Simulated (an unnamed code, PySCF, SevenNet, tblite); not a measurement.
# How well does each level of theory give the lattice parameter a of rock-salt MgSe?

Reference value: 5.46 Å (measured, room temperature, not corrected to a static lattice; as tabulated in Lucero et al. (2012), arXiv:1111.4515).

### Question
What do GFN2-xTB, SevenNet-0, PBE, PBE-D3(BJ), r²SCAN+rVV10, LC-ωPBE, MP2 give, and how far is each from the reference?

### Answer

| level (code) | value (Å) | difference (%) |
|---|---|---|
| GFN2-xTB (tblite) | 5.660 | +3.66 |
| SevenNet-0 | 5.513 | +0.97 |
| PBE (unnamed code) | 5.508 | +0.88 |
| PBE-D3(BJ) (unnamed code) | 5.424 | -0.66 |
| r²SCAN+rVV10 (unnamed code) | 5.454 | -0.11 |
| LC-ωPBE (unnamed code) | 5.424 | -0.66 |
| MP2 (PySCF) | 5.426 ± 0.02 | -0.62 |

The reference is not for a static lattice or low temperature, so close values are not ranked against it. Off by more than 1.25 %, or 1.75 % on the side where a correction would as a rule narrow the miss (bounds picked here): GFN2-xTB (+3.66 %).

The reference isn't brought to a static lattice, while the calculations are for one, so the differences are not the levels' errors alone. A static lattice is as a rule a little smaller than the measured one.  A ± on a computed value is a rough bar: the spread of its extrapolation, a floor set from checks against published values, or a statistical error. GFN2-xTB: the method was fitted mainly to molecules. GFN2-xTB: the run uses a supercell at the zone centre in place of a k mesh. Cutoffs and k meshes differ between the levels. The unnamed code's density-functional and Hartree–Fock values are scalar-relativistic unless marked +SOC, with PAW data made under PBE.

Machine-learned potentials (SevenNet-0) are trained on DFT data: a solid inside that data is no test of them.

Differences are worked out from the printed values.

The unnamed code is an electronic-structure program.
